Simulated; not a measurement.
CaB6-type CaB6 was calculated with PBE-D4 (plane waves, PAW).

Settings: plane-wave cutoff 500 eV, 8×8×8 k mesh, gaussian smearing 0.02 eV, scalar-relativistic PAW data made under PBE.

Cell (relaxed at this level; an interatomic distance lies near a switch of the D4 dispersion term, which can move the cell):

```xyz
7
Lattice="4.1177 0.0000 0.0000 0.0000 4.1177 0.0000 0.0000 0.0000 4.1177" Properties=species:S:1:pos:R:3 pbc="T T T"
Ca     0.0000     0.0000     0.0000
B      3.2885     2.0588     2.0588
B      2.0588     0.8292     2.0588
B      2.0588     3.2885     2.0588
B      0.8292     2.0588     2.0588
B      2.0588     2.0588     3.2885
B      2.0588     2.0588     0.8292
```

Q: Estimate the band gap that the calculation returns.

A: 
band gap: 0.07 eV (on the SCF k mesh)

Measured, for comparison: band gap 1 eV (temperature not stated, no zero-point or thermal correction; as tabulated in Wu et al. (2004), arXiv:cond-mat/0401246). Computed (rounded) less measured: band gap -0.93 eV.

The result took around 19 core-seconds (rough).

The program is an electronic-structure code.
